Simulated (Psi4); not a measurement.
# C2H3FO (acetyl fluoride), step by step

We compute a geometry optimisation (CAM-B3LYP/def2-SVP), then vibrational wavenumbers of C2H3FO (acetyl fluoride). 

Program for the calculation: Psi4 1.11.

**Measured values to compare with.**

NIST CCCBDB quotes, for the gas: dipole moment 2.96 D.

How close the calculation comes is told below.

## (1) The structure to begin with

C2H3FO: 7 atoms, total charge 0, spin state singlet. SMILES: `CC(=O)F`. The shape is that of a GFN2-xTB optimisation. The run starts from this shape.

Bond lengths: C1–C2 1.485 Å, C2–O3 1.178 Å, C2–F4 1.369 Å, C1–H5 1.085 Å, C1–H6 1.089 Å, C1–H7 1.089 Å. Angles: C1–C2–O3 130.8°, C1–C2–F4 110.2°, O3–C2–F4 119.0°, C2–C1–H5 110.1°, C2–C1–H6 109.3°, C2–C1–H7 109.1°, H5–C1–H6 110.5°, H5–C1–H7 110.2°, H6–C1–H7 107.7°.

## (2) A geometry optimisation at CAM-B3LYP/def2-SVP (density fitting) (run 1)

Input file input.dat:

```
memory 1600 mb

molecule system {
  0 1
  C      0.92120369     0.02658845     0.84391389
  C     -1.31611866    -0.06504437    -0.84669179
  O     -3.48384239    -0.25900586    -0.38138453
  F     -0.57581845     0.12625260    -3.31786775
  H      0.33865782    -0.20889033     2.79641672
  H      2.24272696    -1.45469227     0.30426480
  H      1.87317212     1.83479179     0.60132975
  units au
  symmetry c1
}

set {
  basis        def2-SVP
  geom_maxiter 60
}

opt("cam-b3lyp")
```

Command:

```
$ psi4 input.dat output.dat -n 1
```

output.dat:

```text
[...]
  Running in c1 symmetry.
[...]
  Nuclear repulsion =  118.936869599940707
[...]
  Multiplicity = 1
[...]
  Nalpha       = 16
  Nbeta        = 16
[...]
    Number of basis functions: 71
[...]
   @DF-RKS iter   1:  -252.62611328128105   -3.57813e-01   9.41464e-03 DIIS/ADIIS
[...]
   @DF-RKS iter   8:  -252.81333095781054   -2.72848e-12   5.24345e-09 DIIS
[...]
    Orbital Energies [Eh]
    ---------------------
    Doubly Occupied:
       1A    -24.782565     2A    -19.224749     3A    -10.428901
       4A    -10.294004     5A     -1.309490     6A     -1.143768
       7A     -0.851404     8A     -0.681409     9A     -0.592268
      10A     -0.585541    11A     -0.564743    12A     -0.502894
      13A     -0.496243    14A     -0.465409    15A     -0.438785
      16A     -0.376522
[...]
  @DF-RKS Final Energy:  -252.81333095781054
   => Energetics <=
    Nuclear Repulsion Energy =            119.1099961984879059
    One-Electron Energy =                -582.8042992087001721
    Two-Electron Energy =                 233.5989930643756338
    DFT Exchange-Correlation Energy =     -22.7180210119739030
    Empirical Dispersion Energy =           0.0000000000000000
    VV10 Nonlocal Energy =                  0.0000000000000000
    Total Energy =                       -252.8133309578105354
[...]
 Multipole Moments:
 ------------------------------------------------------------------------------------
     Multipole            Electronic (a.u.)      Nuclear  (a.u.)        Total (a.u.)
 ------------------------------------------------------------------------------------
 L = 1.  Multiply by 2.5417464519 to convert [e a0] to [Debye]
 Dipole X            :         -2.5756102            3.5784113            1.0028011
 Dipole Y            :          0.0345144            0.0274910            0.0620054
 Dipole Z            :         -4.0603692            4.5393568            0.4789876
 Magnitude           :                                                    1.1130516
[...]
  -Total Gradient:
     Atom            X                  Y                   Z
    ------   -----------------  -----------------  -----------------
       1       -0.000020398852    -0.000045518405    -0.000007164906
       2        0.000131370596    -0.000008738256    -0.000034659001
       3       -0.000118768222     0.000016516592     0.000078594784
       4       -0.000068212863    -0.000022736413     0.000045197657
       5       -0.000015178926     0.000004857443    -0.000013731489
       6       -0.000031072781     0.000032108699    -0.000008049100
       7       -0.000044413193     0.000001405934     0.000015718867
[...]
    Final optimized geometry and variables:
    Molecular point group: c1
    Full point group: C1
    Geometry (in Bohr), charge = 0, multiplicity = 1:
    C            2.001729522683     0.057551519083     1.893295624855
    C           -0.234880870273    -0.034507841369     0.172572937736
    O           -2.392137028544    -0.269806462544     0.692169596482
    F            0.488582109942     0.198963318499    -2.252583855939
    H            1.389997789514    -0.155187035639     3.858503086853
    H            3.333036082390    -1.453133175507     1.382063953076
    H            2.994142770326     1.865330953990     1.639476303080
    Psi4 run time: 0:00:28.21
[...]
```

On the terminal:

```text
Optimizer: Optimization complete!
```

Run time: 29 s. Hardware: 1 thread of Intel Xeon 6975P-C (Granite Rapids), shared host; peak memory 0.56 GiB.

Steps, from the record of the run:

```csv
step,energy from the first frame kept (eV),largest force (eV/Å)
0,0.0000,1.0792
1,-0.0160,0.4690
2,-0.0166,0.3138
3,-0.0073,0.7384
4,-0.0189,0.0356
5,-0.0189,0.0075
6,-0.0189,0.0074
```

After the run. Bond lengths: C1–C2 1.494 Å, C2–O3 1.181 Å, C2–F4 1.345 Å, C1–H5 1.095 Å, C1–H6 1.099 Å, C1–H7 1.100 Å. Angles: C1–C2–O3 128.9°, C1–C2–F4 110.7°, O3–C2–F4 120.5°, C2–C1–H5 110.0°, C2–C1–H6 109.5°, C2–C1–H7 109.4°, H5–C1–H6 110.4°, H5–C1–H7 110.3°, H6–C1–H7 107.2°.

## (3) Vibrational wavenumbers at CAM-B3LYP/def2-SVP (density fitting) (run 2)

Input file calc.dat:

```
memory 1600 MB

molecule mol {
  0 1
  C      0.488314     0.013107     0.443530
  C     -0.695249    -0.035609    -0.467037
  O     -1.836820    -0.160123    -0.192079
  F     -0.312409     0.087939    -1.750375
  H      0.164600    -0.099469     1.483473
  H      1.192812    -0.786313     0.172998
  H      1.013477     0.969743     0.309214
}

set t 600.0
set rotational_symmetry_number 1

freq("cam-b3lyp/def2-SVP")
print_variables()
```

Command:

```
$ psi4 -i calc.dat -o calc.out -n 1
```

calc.out, cut to the lines that bear on the results:

```text
[...]
  Running in c1 symmetry.
[...]
  Nuclear repulsion =  119.109992463139918
[...]
  Multiplicity = 1
[...]
  Nalpha       = 16
  Nbeta        = 16
[...]
    Number of basis functions: 71
[...]
   @DF-RKS iter   1:  -252.62502838113548   -3.48862e-01   9.42982e-03 ADIIS/DIIS
[...]
   @DF-RKS iter  11:  -252.81333034649887   -1.40972e-11   9.03650e-09 DIIS
[...]
  @DF-RKS Final Energy:  -252.81333034649887
   => Energetics <=
    Nuclear Repulsion Energy =            119.1108409816988711
    One-Electron Energy =                -582.8058715128966014
    Two-Electron Energy =                 233.5997806096875422
    DFT Exchange-Correlation Energy =     -22.7180804249886599
    Empirical Dispersion Energy =           0.0000000000000000
    VV10 Nonlocal Energy =                  0.0000000000000000
    Total Energy =                       -252.8133303464988728
[...]
 Multipole Moments:
[...]
  -Total Gradient:
     Atom            X                  Y                   Z
    ------   -----------------  -----------------  -----------------
       1        0.000079254392    -0.000335419891    -0.000053431684
       2        0.000116280265     0.000141055900    -0.000023044063
       3       -0.000118116957    -0.000005760670     0.000076741822
       4       -0.000067243075    -0.000037503351     0.000044625992
       5        0.000000544630    -0.000163658416    -0.000026468557
       6       -0.000179720351     0.000249970455     0.000213223732
       7        0.000002273264     0.000129814925    -0.000155702142
[...]
  ==> Harmonic Vibrational Analysis <==
[...]
  Freq [cm^-1]                 131.7997            416.6138            574.3316
[...]
  IR activ [km/mol]             0.4191              0.0717              5.8409
[...]
  Freq [cm^-1]                 620.7180            883.8771           1010.5911
[...]
  IR activ [km/mol]            20.7927             36.6404             20.1143
[...]
  Freq [cm^-1]                1065.1540           1254.9639           1401.2644
[...]
  IR activ [km/mol]            13.0309             206.1032            77.1169
[...]
  Freq [cm^-1]                1443.4000           1453.5723           1990.1971
[...]
  IR activ [km/mol]            12.3499             10.6533             304.8471
[...]
  Freq [cm^-1]                3079.9461           3164.9378           3211.6371
[...]
  IR activ [km/mol]             0.0098              0.1983              0.6242
[...]
```

The script printed:

```text
Warning: used thermodynamics relations inappropriate for low-frequency modes: ['131.7997' '416.6138' '574.3316' '620.7180']
```

Wall time 2.6 min (1 thread of Intel Xeon 6975P-C (Granite Rapids), shared host); peak memory 0.54 GiB.

## (4) What came out

| quantity | value |
| --- | --- |
| run 1, CAM-B3LYP/def2-SVP: total energy at the end | -252.81333 Eh |
| run 1, CAM-B3LYP/def2-SVP: dipole moment | 2.83 D |
| run 1, CAM-B3LYP/def2-SVP: HOMO energy | -10.25 eV |
| run 1, CAM-B3LYP/def2-SVP: LUMO energy | 1.12 eV |
| run 1, CAM-B3LYP/def2-SVP: HOMO–LUMO gap | 11.37 eV |
| run 2, CAM-B3LYP/def2-SVP: lowest harmonic wavenumber | 132 cm⁻¹ |
| run 2, CAM-B3LYP/def2-SVP: highest harmonic wavenumber | 3212 cm⁻¹ |
| run 2, CAM-B3LYP/def2-SVP: zero-point energy | 129.8 kJ/mol |
| run 2, CAM-B3LYP/def2-SVP: ideal-gas entropy at 600 K (symmetry number 1 as used) | 80.4 cal/(mol K) |

The optimisation (run 1, CAM-B3LYP/def2-SVP) took 7 steps and changed the energy by -0.019 eV. All 15 modes (run 2, CAM-B3LYP/def2-SVP) are real, so the shape is a minimum at this level. Experiment gives 2.96 D for the dipole moment (NIST CCCBDB), so the computed value is 0.13 D (4 %) too low.
